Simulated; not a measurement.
Te₂Pt: computed property card

Te$_{2}$Pt:
```cif
data_PtTe2
_chemical_formula_sum 'Te2 Pt1'
_space_group_name_H-M_alt 'P-3m1'
_space_group_IT_number 164
_space_group_name_Hall '-P 3 2"'
_cell_length_a 4.01982
_cell_length_b 4.01982
_cell_length_c 5.09087
_cell_angle_alpha 90.000
_cell_angle_beta 90.000
_cell_angle_gamma 120.000
loop_
_atom_site_label
_atom_site_type_symbol
_atom_site_symmetry_multiplicity
_atom_site_Wyckoff_symbol
_atom_site_fract_x
_atom_site_fract_y
_atom_site_fract_z
_atom_site_occupancy
Te1 Te 2 d 0.33333 0.66667 0.26326 1
Pt1 Pt 1 a 0.00000 0.00000 0.00000 1
```

Space group P-3m1 (No. 164); conventional cell a = 4.0198 Å, b = 4.0198 Å, c = 5.0909 Å, α = 90.00°, β = 90.00°, γ = 120.00°.

Method: LDA in a plane-wave PAW code. Structure relaxed to zero pressure with the same functional. Other levels are named where they apply.

Cell and energy:

```
Property                                                      Result
-----------------------------------------------------  -------------
Volume per atom                                             23.75 Å³
Density                                                  10.50 g/cm³
Formation energy from the elements (no fitted shifts)  -0.42 eV/atom
```

Electronic structure:

```
Quantity                                                                     Value
------------------------------------  --------------------------------------------
Electronic character                                             metallic (no gap)
Density of states at the Fermi level  0.43 states/eV per atom (mean over ±0.08 eV)
```

Mechanics:

```
Property                              Result
----------------------------------  --------
Bulk modulus (Birch–Murnaghan fit)  62.7 GPa
Pressure derivative B′                   9.6
```

Phonons:

```
Quantity                                        Value
-----------------------------  ----------------------
Highest zone-centre frequency                173 cm⁻¹
Zone-centre stability          no imaginary mode at Γ
```

Measured values beside these (the calculation is for a static lattice, so differences also hold thermal and zero-point effects unless the basis says static lattice):

| quantity | measured | LDA | basis and source |
|---|---|---|---|
| a (Å) | 4.026 | 4.020 | temperature not stated; as given in arXiv:2312.15371 |
| c (Å) | 5.221 | 5.091 | temperature not stated; as given in arXiv:2312.15371 |

The cell was relaxed with LDA under the symmetry of its start. The run is not spin-polarised. A crystal of weakly bound layers computed without a dispersion correction: the cell and the soft elastic constants depend strongly on that. As this level gives no gap, phonon frequencies hold no LO–TO term and depend on the k-mesh and smearing (Fermi–Dirac, 0.1 eV here). The references are the lowest solids computed at this level, not always the standard phases. Scalar-relativistic: spin–orbit coupling is off unless named, which matters more the heavier the elements.

Potentials: the earlier of the program's two PAW sets. The files were generated under PBE; for other functionals the program regenerates the frozen cores, and for LDA and PBEsol the local potential too.
